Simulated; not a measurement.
# BH₄ (doublet): PBE, r2SCAN, PBE0 over a scan of the distance B1–H4 along a hydrogen transfer, cc-pVDZ, part 2 of 3

Gaussian basis; cc-pVDZ, all electrons in the functionals. The steps go on from the part before.

**15. r2SCAN, 1.412 Å**

in.yaml reads:

```yaml
crystal:
  periodic: [false, false, false]
  atoms:
    - {symbol: B, position_ang: [-0.181146, 0.000000, 0.000000]}
    - {symbol: H, position_ang: [-0.777880, 1.033571, 0.000000]}
    - {symbol: H, position_ang: [-0.777880, -1.033571, 0.000000]}
    - {symbol: H, position_ang: [1.230854, 0.000000, 0.000000]}
    - {symbol: H, position_ang: [2.267854, 0.000000, 0.000000]}
basis:
  gaussian: {orbitals: cc-pVDZ}
magnetization: {spin_polarized: true, initial_magnetization: 1}
hamiltonian: {xc: {name: r2SCAN}}
output: {forces: true}
```

On the command line:

```
$ dft run in.yaml --threads 1 --pin off --events-out ev --progress --plain --max-ram 2816MiB --backend cpu
```

What it wrote:

```text
Functional definition: r2SCAN
  name "r2SCAN"
  cite "Furness, Kaplan, Ning, Perdew & Sun, J. Phys. Chem. Lett. 11, 8208 (2020) doi:10.1021/acs.jpclett.0c02405"
  cite "Furness, Kaplan, Ning, Perdew & Sun, J. Phys. Chem. Lett. 11, 9248 (2020) doi:10.1021/acs.jpclett.0c03077"
  parent r2scan
  parameter k0 = 0.174
  parameter k1 = 0.065
  parameter a1 = 4.9479
  exchange = r2scan_x(k0 = k0, k1 = k1, a1 = a1)
  correlation = r2scan_c
386 factors; their error is unknown
mean field evaluation 1: about -735.9351 eV, gradient 7.7e0 eV
mean field evaluation 2: about -736.2845 eV, gradient 5.1e0 eV
mean field evaluation 4: about -736.5112 eV, gradient 2.1e-1 eV
mean field evaluation 8: about -736.4946 eV, gradient 1.6e-2 eV
mean field evaluation 16: about -736.3174 eV, gradient 1.8e0 eV
mean field -736.49460140 eV, -27.0656773876 hartree, gradient 4.1e-5 eV, S^2 0.759072; 1 other end points of the search recorded, 0 dependent functions left out
the calculation of the forces begins
reference -736.49461096 eV, -27.0656777389 hartree; 5, 4 occupied and 29, 30 virtual orbitals, 386 factors
Total energy: -736.49461096 eV, -27.0656777389 hartree
Atom 0 at    -0.181146     0.000000     0.000000 Å, force     0.387388    -0.000000     0.000000 eV/Å
Atom 1 at    -0.777880     1.033571     0.000000 Å, force     0.023153     0.355644    -0.000000 eV/Å
Atom 2 at    -0.777880    -1.033571     0.000000 Å, force     0.023153    -0.355644    -0.000000 eV/Å
Atom 3 at     1.230854     0.000000     0.000000 Å, force    -0.600757     0.000000     0.000000 eV/Å
Atom 4 at     2.267854     0.000000     0.000000 Å, force     0.167063     0.000000    -0.000000 eV/Å
Dipole moment:    -0.188069     0.000000     0.000000 e Å
```

Wall time 0.88 s (1 thread of AMD EPYC 7R13, shared host).

From the report: ⟨S²⟩ of the determinant 0.759 (pure doublet: 0.75).

From 1.194 Å: +6.5 kJ/mol.

**16. r2SCAN, 1.485 Å**

in.yaml reads:

```yaml
crystal:
  periodic: [false, false, false]
  atoms:
    - {symbol: B, position_ang: [-0.186104, 0.000000, 0.000000]}
    - {symbol: H, position_ang: [-0.782837, 1.033571, 0.000000]}
    - {symbol: H, position_ang: [-0.782837, -1.033571, 0.000000]}
    - {symbol: H, position_ang: [1.298896, 0.000000, 0.000000]}
    - {symbol: H, position_ang: [2.262896, 0.000000, 0.000000]}
basis:
  gaussian: {orbitals: cc-pVDZ}
magnetization: {spin_polarized: true, initial_magnetization: 1}
hamiltonian: {xc: {name: r2SCAN}}
```

Launched as before.

What it wrote, cut to the lines that bear on the results:

```text
Functional definition: r2SCAN
  name "r2SCAN"
  cite "Furness, Kaplan, Ning, Perdew & Sun, J. Phys. Chem. Lett. 11, 8208 (2020) doi:10.1021/acs.jpclett.0c02405"
  cite "Furness, Kaplan, Ning, Perdew & Sun, J. Phys. Chem. Lett. 11, 9248 (2020) doi:10.1021/acs.jpclett.0c03077"
  parent r2scan
[...]
386 factors; their error is unknown
[...]
mean field -736.46137211 eV, -27.0644562337 hartree, gradient 4.5e-5 eV, S^2 0.760167; 4 other end points of the search recorded, 0 dependent functions left out
reference -736.46138175 eV, -27.0644565880 hartree; 5, 4 occupied and 29, 30 virtual orbitals, 386 factors
Total energy: -736.46138175 eV, -27.0644565880 hartree
```

It took 1.6 s on 1 thread of AMD EPYC 7R13, shared host.

From the report: ⟨S²⟩ of the determinant 0.760 (pure doublet: 0.75).

From 1.194 Å: +9.7 kJ/mol.

**17. r2SCAN, 1.558 Å**

in.yaml reads:

```yaml
crystal:
  periodic: [false, false, false]
  atoms:
    - {symbol: B, position_ang: [-0.191061, 0.000000, 0.000000]}
    - {symbol: H, position_ang: [-0.787794, 1.033571, 0.000000]}
    - {symbol: H, position_ang: [-0.787794, -1.033571, 0.000000]}
    - {symbol: H, position_ang: [1.366939, 0.000000, 0.000000]}
    - {symbol: H, position_ang: [2.257939, 0.000000, 0.000000]}
basis:
  gaussian: {orbitals: cc-pVDZ}
magnetization: {spin_polarized: true, initial_magnetization: 1}
hamiltonian: {xc: {name: r2SCAN}}
output: {forces: true}
```

Same command.

What it wrote:

```text
Functional definition: r2SCAN
  name "r2SCAN"
  cite "Furness, Kaplan, Ning, Perdew & Sun, J. Phys. Chem. Lett. 11, 8208 (2020) doi:10.1021/acs.jpclett.0c02405"
  cite "Furness, Kaplan, Ning, Perdew & Sun, J. Phys. Chem. Lett. 11, 9248 (2020) doi:10.1021/acs.jpclett.0c03077"
  parent r2scan
  parameter k0 = 0.174
  parameter k1 = 0.065
  parameter a1 = 4.9479
  exchange = r2scan_x(k0 = k0, k1 = k1, a1 = a1)
  correlation = r2scan_c
386 factors; their error is unknown
mean field evaluation 1: about -735.9391 eV, gradient 7.4e0 eV
mean field evaluation 2: about -736.3287 eV, gradient 4.0e0 eV
mean field evaluation 4: about -736.4638 eV, gradient 2.2e-1 eV
mean field evaluation 8: about -736.4483 eV, gradient 2.2e-3 eV
mean field evaluation 16: about -734.8237 eV, gradient 7.5e0 eV
mean field evaluation 32: about -736.4483 eV, gradient 1.7e-5 eV
mean field -736.44831731 eV, -27.0639764787 hartree, gradient 1.7e-5 eV, S^2 0.759907; 4 other end points of the search recorded, 0 dependent functions left out
the calculation of the forces begins
reference -736.44832704 eV, -27.0639768363 hartree; 5, 4 occupied and 29, 30 virtual orbitals, 386 factors
Total energy: -736.44832704 eV, -27.0639768363 hartree
Atom 0 at    -0.191061     0.000000     0.000000 Å, force    -0.213941    -0.000000    -0.000000 eV/Å
Atom 1 at    -0.787794     1.033571     0.000000 Å, force     0.050009     0.402319     0.000000 eV/Å
Atom 2 at    -0.787794    -1.033571     0.000000 Å, force     0.050009    -0.402319     0.000000 eV/Å
Atom 3 at     1.366939     0.000000     0.000000 Å, force    -0.114493    -0.000000     0.000000 eV/Å
Atom 4 at     2.257939     0.000000     0.000000 Å, force     0.228415     0.000000     0.000000 eV/Å
Dipole moment:    -0.164332    -0.000000     0.000000 e Å
```

Run time: 1.5 s. Hardware: 1 thread of AMD EPYC 7R13, shared host.

From the report: ⟨S²⟩ of the determinant 0.760 (pure doublet: 0.75).

From 1.194 Å: +11.0 kJ/mol.

**18. r2SCAN, 1.631 Å**

in.yaml reads:

```yaml
crystal:
  periodic: [false, false, false]
  atoms:
    - {symbol: B, position_ang: [-0.196018, 0.000000, 0.000000]}
    - {symbol: H, position_ang: [-0.792752, 1.033571, 0.000000]}
    - {symbol: H, position_ang: [-0.792752, -1.033571, 0.000000]}
    - {symbol: H, position_ang: [1.434982, 0.000000, 0.000000]}
    - {symbol: H, position_ang: [2.252982, 0.000000, 0.000000]}
basis:
  gaussian: {orbitals: cc-pVDZ}
magnetization: {spin_polarized: true, initial_magnetization: 1}
hamiltonian: {xc: {name: r2SCAN}}
output: {forces: true}
```

Same command.

What it wrote:

```text
Functional definition: r2SCAN
  name "r2SCAN"
  cite "Furness, Kaplan, Ning, Perdew & Sun, J. Phys. Chem. Lett. 11, 8208 (2020) doi:10.1021/acs.jpclett.0c02405"
  cite "Furness, Kaplan, Ning, Perdew & Sun, J. Phys. Chem. Lett. 11, 9248 (2020) doi:10.1021/acs.jpclett.0c03077"
  parent r2scan
  parameter k0 = 0.174
  parameter k1 = 0.065
  parameter a1 = 4.9479
  exchange = r2scan_x(k0 = k0, k1 = k1, a1 = a1)
  correlation = r2scan_c
386 factors; their error is unknown
mean field evaluation 1: about -735.9238 eV, gradient 7.5e0 eV
mean field evaluation 2: about -736.3445 eV, gradient 3.5e0 eV
mean field evaluation 4: about -736.4469 eV, gradient 2.2e-1 eV
mean field evaluation 8: about -736.4314 eV, gradient 1.3e-2 eV
mean field evaluation 16: about -736.4314 eV, gradient 3.9e-5 eV
mean field evaluation 32: about -735.1028 eV, gradient 6.5e0 eV
mean field -736.43139233 eV, -27.0633544969 hartree, gradient 1.8e-5 eV, S^2 0.758524; 4 other end points of the search recorded, 0 dependent functions left out
the calculation of the forces begins
reference -736.43140210 eV, -27.0633548560 hartree; 5, 4 occupied and 29, 30 virtual orbitals, 386 factors
Total energy: -736.43140210 eV, -27.0633548560 hartree
Atom 0 at    -0.196018     0.000000     0.000000 Å, force    -0.592151     0.000000     0.000000 eV/Å
Atom 1 at    -0.792752     1.033571     0.000000 Å, force     0.048391     0.419733    -0.000000 eV/Å
Atom 2 at    -0.792752    -1.033571     0.000000 Å, force     0.048391    -0.419733    -0.000000 eV/Å
Atom 3 at     1.434982     0.000000     0.000000 Å, force    -0.477195    -0.000000    -0.000000 eV/Å
Atom 4 at     2.252982     0.000000     0.000000 Å, force     0.972564    -0.000000     0.000000 eV/Å
Dipole moment:    -0.136339     0.000000    -0.000000 e Å
```

Wall time 1.7 s (1 thread of AMD EPYC 7R13, shared host).

From the report: ⟨S²⟩ of the determinant 0.759 (pure doublet: 0.75).

From 1.194 Å: +12.6 kJ/mol.

**19. r2SCAN, 1.704 Å**

in.yaml reads:

```yaml
crystal:
  periodic: [false, false, false]
  atoms:
    - {symbol: B, position_ang: [-0.200976, 0.000000, 0.000000]}
    - {symbol: H, position_ang: [-0.797709, 1.033571, 0.000000]}
    - {symbol: H, position_ang: [-0.797709, -1.033571, 0.000000]}
    - {symbol: H, position_ang: [1.503024, 0.000000, 0.000000]}
    - {symbol: H, position_ang: [2.248024, 0.000000, 0.000000]}
basis:
  gaussian: {orbitals: cc-pVDZ}
magnetization: {spin_polarized: true, initial_magnetization: 1}
hamiltonian: {xc: {name: r2SCAN}}
output: {forces: true}
```

Launched as before.

What it wrote:

```text
Functional definition: r2SCAN
  name "r2SCAN"
  cite "Furness, Kaplan, Ning, Perdew & Sun, J. Phys. Chem. Lett. 11, 8208 (2020) doi:10.1021/acs.jpclett.0c02405"
  cite "Furness, Kaplan, Ning, Perdew & Sun, J. Phys. Chem. Lett. 11, 9248 (2020) doi:10.1021/acs.jpclett.0c03077"
  parent r2scan
  parameter k0 = 0.174
  parameter k1 = 0.065
  parameter a1 = 4.9479
  exchange = r2scan_x(k0 = k0, k1 = k1, a1 = a1)
  correlation = r2scan_c
386 factors; their error is unknown
mean field evaluation 1: about -735.8341 eV, gradient 7.7e0 eV
mean field evaluation 2: about -736.2886 eV, gradient 3.2e0 eV
mean field evaluation 4: about -736.3697 eV, gradient 2.0e-1 eV
mean field evaluation 8: about -736.3543 eV, gradient 1.2e-2 eV
mean field evaluation 16: about -736.3543 eV, gradient 3.1e-5 eV
mean field evaluation 32: about -736.2443 eV, gradient 9.6e-1 eV
mean field -736.35431913 eV, -27.0605221092 hartree, gradient 3.1e-5 eV, S^2 0.756798; 4 other end points of the search recorded, 0 dependent functions left out
the calculation of the forces begins
reference -736.35432883 eV, -27.0605224657 hartree; 5, 4 occupied and 29, 30 virtual orbitals, 386 factors
Total energy: -736.35432883 eV, -27.0605224657 hartree
Atom 0 at    -0.200976     0.000000     0.000000 Å, force    -0.883290     0.000000    -0.000000 eV/Å
Atom 1 at    -0.797709     1.033571     0.000000 Å, force     0.040695     0.433415    -0.000000 eV/Å
Atom 2 at    -0.797709    -1.033571     0.000000 Å, force     0.040695    -0.433415     0.000000 eV/Å
Atom 3 at     1.503024     0.000000     0.000000 Å, force    -1.841388    -0.000000     0.000000 eV/Å
Atom 4 at     2.248024     0.000000     0.000000 Å, force     2.643287    -0.000000    -0.000000 eV/Å
Dipole moment:    -0.103754     0.000000    -0.000000 e Å
```

It took 1.7 s on 1 thread of AMD EPYC 7R13, shared host.

From the report: ⟨S²⟩ of the determinant 0.757 (pure doublet: 0.75).

From 1.194 Å: +20.0 kJ/mol.

**20. PBE0, 1.110 Å**

in.yaml reads:

```yaml
crystal:
  periodic: [false, false, false]
  atoms:
    - {symbol: B, position_ang: [-0.160638, 0.000000, 0.000000]}
    - {symbol: H, position_ang: [-0.757372, 1.033571, 0.000000]}
    - {symbol: H, position_ang: [-0.757372, -1.033571, 0.000000]}
    - {symbol: H, position_ang: [0.949362, 0.000000, 0.000000]}
    - {symbol: H, position_ang: [2.288362, 0.000000, 0.000000]}
basis:
  gaussian: {orbitals: cc-pVDZ}
magnetization: {spin_polarized: true, initial_magnetization: 1}
hamiltonian: {xc: {name: PBE0}}
output: {forces: true, orbitals: {seedname: orbitals}}
```

The command is unchanged.

What it wrote:

```text
Functional definition: PBE0
  name "PBE0"
  cite "Adamo & Barone, J. Chem. Phys. 110, 6158 (1999) doi:10.1063/1.478522"
  cite "Perdew, Burke & Ernzerhof, Phys. Rev. Lett. 77, 3865 (1996) doi:10.1103/PhysRevLett.77.3865"
  parent pbe
  parameter a = 0.25
  parameter kappa = 0.804
  parameter beta = 0.06672455060314922
  exchange = (1 - a)*pbe_x(kappa = kappa, mu = beta*pi^2/3) + a*exact_x
  correlation = pbe_c(beta = beta)
305 factors; integrals over basis functions are off by at most 1.1e-3 eV
mean field evaluation 1: about -735.2316 eV, gradient 7.9e0 eV
mean field evaluation 2: about -735.6390 eV, gradient 4.3e0 eV
mean field evaluation 4: about -735.7964 eV, gradient 1.3e-1 eV
mean field evaluation 8: about -735.7951 eV, gradient 1.0e-3 eV
mean field -735.79508493 eV, -27.0399706312 hartree, gradient 5.6e-6 eV, S^2 0.751994; 0 other end points of the search recorded, 0 dependent functions left out
the calculation of the forces begins
reference -735.79510938 eV, -27.0399715298 hartree; 5, 4 occupied and 29, 30 virtual orbitals, 305 factors
Total energy: -735.79510938 eV, -27.0399715298 hartree
Atom 0 at    -0.160638     0.000000     0.000000 Å, force    -3.439353     0.000000    -0.000000 eV/Å
Atom 1 at    -0.757372     1.033571     0.000000 Å, force    -0.143587     0.274446     0.000000 eV/Å
Atom 2 at    -0.757372    -1.033571     0.000000 Å, force    -0.143587    -0.274446     0.000000 eV/Å
Atom 3 at     0.949362     0.000000     0.000000 Å, force     2.995474     0.000000    -0.000000 eV/Å
Atom 4 at     2.288362     0.000000     0.000000 Å, force     0.731053     0.000000     0.000000 eV/Å
Dipole moment:    -0.100399     0.000000    -0.000000 e Å
```

Wall time 0.55 s (1 thread of AMD EPYC 7R13, shared host).

From the report: ⟨S²⟩ of the determinant 0.752 (pure doublet: 0.75).

**21. PBE0, 1.194 Å**

in.yaml reads:

```yaml
crystal:
  periodic: [false, false, false]
  atoms:
    - {symbol: B, position_ang: [-0.166306, 0.000000, 0.000000]}
    - {symbol: H, position_ang: [-0.763040, 1.033571, 0.000000]}
    - {symbol: H, position_ang: [-0.763040, -1.033571, 0.000000]}
    - {symbol: H, position_ang: [1.027159, 0.000000, 0.000000]}
    - {symbol: H, position_ang: [2.282694, 0.000000, 0.000000]}
basis:
  gaussian: {orbitals: cc-pVDZ}
magnetization: {spin_polarized: true, initial_magnetization: 1}
hamiltonian: {xc: {name: PBE0}}
output: {forces: true, orbitals: {seedname: orbitals}}
```

Same command.

What it wrote:

```text
Functional definition: PBE0
  name "PBE0"
  cite "Adamo & Barone, J. Chem. Phys. 110, 6158 (1999) doi:10.1063/1.478522"
  cite "Perdew, Burke & Ernzerhof, Phys. Rev. Lett. 77, 3865 (1996) doi:10.1103/PhysRevLett.77.3865"
  parent pbe
  parameter a = 0.25
  parameter kappa = 0.804
  parameter beta = 0.06672455060314922
  exchange = (1 - a)*pbe_x(kappa = kappa, mu = beta*pi^2/3) + a*exact_x
  correlation = pbe_c(beta = beta)
305 factors; integrals over basis functions are off by at most 1.2e-3 eV
mean field evaluation 1: about -735.4435 eV, gradient 7.3e0 eV
mean field evaluation 2: about -735.8066 eV, gradient 4.0e0 eV
mean field evaluation 4: about -735.9448 eV, gradient 1.5e-1 eV
mean field evaluation 8: about -735.9433 eV, gradient 1.5e-3 eV
mean field -735.94328761 eV, -27.0454169794 hartree, gradient 5.3e-5 eV, S^2 0.753132; 0 other end points of the search recorded, 0 dependent functions left out
the calculation of the forces begins
reference -735.94331202 eV, -27.0454178765 hartree; 5, 4 occupied and 29, 30 virtual orbitals, 305 factors
Total energy: -735.94331202 eV, -27.0454178765 hartree
Atom 0 at    -0.166306     0.000000     0.000000 Å, force    -1.229603    -0.000000     0.000000 eV/Å
Atom 1 at    -0.763040     1.033571     0.000000 Å, force    -0.097044     0.301496     0.000000 eV/Å
Atom 2 at    -0.763040    -1.033571     0.000000 Å, force    -0.097044    -0.301496     0.000000 eV/Å
Atom 3 at     1.027159     0.000000     0.000000 Å, force     0.760618     0.000000    -0.000000 eV/Å
Atom 4 at     2.282694     0.000000     0.000000 Å, force     0.663074     0.000000     0.000000 eV/Å
Dipole moment:    -0.135094    -0.000000    -0.000000 e Å
```

It took 0.79 s on 1 thread of AMD EPYC 7R13, shared host.

From the report: ⟨S²⟩ of the determinant 0.753 (pure doublet: 0.75).

**22. PBE0, 1.266 Å**

in.yaml reads:

```yaml
crystal:
  periodic: [false, false, false]
  atoms:
    - {symbol: B, position_ang: [-0.171232, 0.000000, 0.000000]}
    - {symbol: H, position_ang: [-0.767965, 1.033571, 0.000000]}
    - {symbol: H, position_ang: [-0.767965, -1.033571, 0.000000]}
    - {symbol: H, position_ang: [1.094768, 0.000000, 0.000000]}
    - {symbol: H, position_ang: [2.277768, 0.000000, 0.000000]}
basis:
  gaussian: {orbitals: cc-pVDZ}
magnetization: {spin_polarized: true, initial_magnetization: 1}
hamiltonian: {xc: {name: PBE0}}
output: {forces: true, orbitals: {seedname: orbitals}}
```

Same command.

What it wrote:

```text
Functional definition: PBE0
  name "PBE0"
  cite "Adamo & Barone, J. Chem. Phys. 110, 6158 (1999) doi:10.1063/1.478522"
  cite "Perdew, Burke & Ernzerhof, Phys. Rev. Lett. 77, 3865 (1996) doi:10.1103/PhysRevLett.77.3865"
  parent pbe
  parameter a = 0.25
  parameter kappa = 0.804
  parameter beta = 0.06672455060314922
  exchange = (1 - a)*pbe_x(kappa = kappa, mu = beta*pi^2/3) + a*exact_x
  correlation = pbe_c(beta = beta)
305 factors; integrals over basis functions are off by at most 1.2e-3 eV
mean field evaluation 1: about -735.5009 eV, gradient 6.8e0 eV
mean field evaluation 2: about -735.8343 eV, gradient 3.7e0 eV
mean field evaluation 4: about -735.9569 eV, gradient 1.6e-1 eV
mean field evaluation 8: about -735.9559 eV, gradient 1.9e-3 eV
mean field -735.95585211 eV, -27.0458787163 hartree, gradient 6.6e-5 eV, S^2 0.754587; 0 other end points of the search recorded, 0 dependent functions left out
the calculation of the forces begins
reference -735.95587650 eV, -27.0458796126 hartree; 5, 4 occupied and 29, 30 virtual orbitals, 305 factors
Total energy: -735.95587650 eV, -27.0458796126 hartree
Atom 0 at    -0.171232     0.000000     0.000000 Å, force    -0.131520    -0.000000    -0.000000 eV/Å
Atom 1 at    -0.767965     1.033571     0.000000 Å, force    -0.056473     0.325975     0.000000 eV/Å
Atom 2 at    -0.767965    -1.033571     0.000000 Å, force    -0.056473    -0.325975     0.000000 eV/Å
Atom 3 at     1.094768     0.000000     0.000000 Å, force    -0.292764    -0.000000     0.000000 eV/Å
Atom 4 at     2.277768     0.000000     0.000000 Å, force     0.537230    -0.000000    -0.000000 eV/Å
Dipole moment:    -0.161710     0.000000     0.000000 e Å
```

It took 0.73 s on 1 thread of AMD EPYC 7R13, shared host.

From the report: ⟨S²⟩ of the determinant 0.755 (pure doublet: 0.75).

From 1.194 Å: -1.2 kJ/mol.

The fields below are evaluated on a grid from the run's orbitals.

Frontier orbitals at PBE0/cc-pVDZ (alpha spin), with the share of their density that lies nearest to each atom:

| orbital | energy (eV) | lies on |
| --- | --- | --- |
| HOMO-1 | -10.17 | H2, H3 about 39 % each; B1 20 % |
| HOMO | -6.47 | H5 58 %; B1 19 %; H4 15 % |
| LUMO | -2.23 | B1 58 %; H2, H3 about 15 % each; H4 12 % |

ELF in a plane through or near 5 of the atoms.

Values, 10 rows by 14 columns:
```
0.00 0.00 0.00 0.00 0.00 0.00 0.00 0.00 0.00 0.00 0.00 0.00 0.00 0.00
0.00 0.00 0.00 0.00 0.00 0.02 0.01 0.00 0.00 0.00 0.00 0.00 0.00 0.00
0.00 0.00 0.00 0.06 0.77 0.97 0.75 0.09 0.00 0.00 0.00 0.00 0.00 0.00
0.00 0.00 0.00 0.59 1.00 1.00 0.97 0.29 0.05 0.06 0.70 0.51 0.03 0.00
0.00 0.00 0.00 0.20 0.80 0.97 0.50 0.83 0.88 0.72 1.00 0.99 0.70 0.00
0.00 0.00 0.00 0.09 0.44 0.75 0.62 0.88 0.96 0.81 1.00 1.00 0.82 0.00
0.00 0.00 0.00 0.52 0.99 1.00 0.95 0.51 0.44 0.35 0.97 0.94 0.30 0.00
0.00 0.00 0.00 0.40 0.99 1.00 0.96 0.21 0.01 0.01 0.23 0.10 0.00 0.00
0.00 0.00 0.00 0.01 0.24 0.68 0.31 0.03 0.00 0.00 0.00 0.00 0.00 0.00
0.00 0.00 0.00 0.00 0.00 0.00 0.00 0.00 0.00 0.00 0.00 0.00 0.00 0.00
```
The map spans 9.1 Å across and 7.3 Å up, centred on the molecule. Atoms in the plane (x, y in Å): B1 (-0.5, 0.0), H2 (-1.1, 1.0), H3 (-1.1, -1.0), H4 (0.8, 0.0), H5 (1.9, 0.0).

On the surface of density 0.002 e/bohr³ the electrostatic potential runs from -0.41 to 2.07 V.

The spin density lies nearest to H5 69 %; B1 15 %; H4 11 %.

**23. PBE0, 1.339 Å**

in.yaml reads:

```yaml
crystal:
  periodic: [false, false, false]
  atoms:
    - {symbol: B, position_ang: [-0.176189, 0.000000, 0.000000]}
    - {symbol: H, position_ang: [-0.772923, 1.033571, 0.000000]}
    - {symbol: H, position_ang: [-0.772922, -1.033571, 0.000000]}
    - {symbol: H, position_ang: [1.162811, 0.000000, 0.000000]}
    - {symbol: H, position_ang: [2.272811, 0.000000, 0.000000]}
basis:
  gaussian: {orbitals: cc-pVDZ}
magnetization: {spin_polarized: true, initial_magnetization: 1}
hamiltonian: {xc: {name: PBE0}}
output: {orbitals: {seedname: orbitals}}
```

Same command.

What it wrote, cut to the lines that bear on the results:

```text
Functional definition: PBE0
  name "PBE0"
  cite "Adamo & Barone, J. Chem. Phys. 110, 6158 (1999) doi:10.1063/1.478522"
  cite "Perdew, Burke & Ernzerhof, Phys. Rev. Lett. 77, 3865 (1996) doi:10.1103/PhysRevLett.77.3865"
  parent pbe
[...]
386 factors; their error is unknown
[...]
mean field -735.91614621 eV, -27.0444195514 hartree, gradient 1.4e-5 eV, S^2 0.756403; 0 other end points of the search recorded, 0 dependent functions left out
reference -735.91617060 eV, -27.0444204476 hartree; 5, 4 occupied and 29, 30 virtual orbitals, 386 factors
Total energy: -735.91617060 eV, -27.0444204476 hartree
```

Wall time 0.52 s (1 thread of AMD EPYC 7R13, shared host).

From the report: ⟨S²⟩ of the determinant 0.756 (pure doublet: 0.75).

From 1.194 Å: +2.6 kJ/mol.

(Continued in part 3 of 3.)
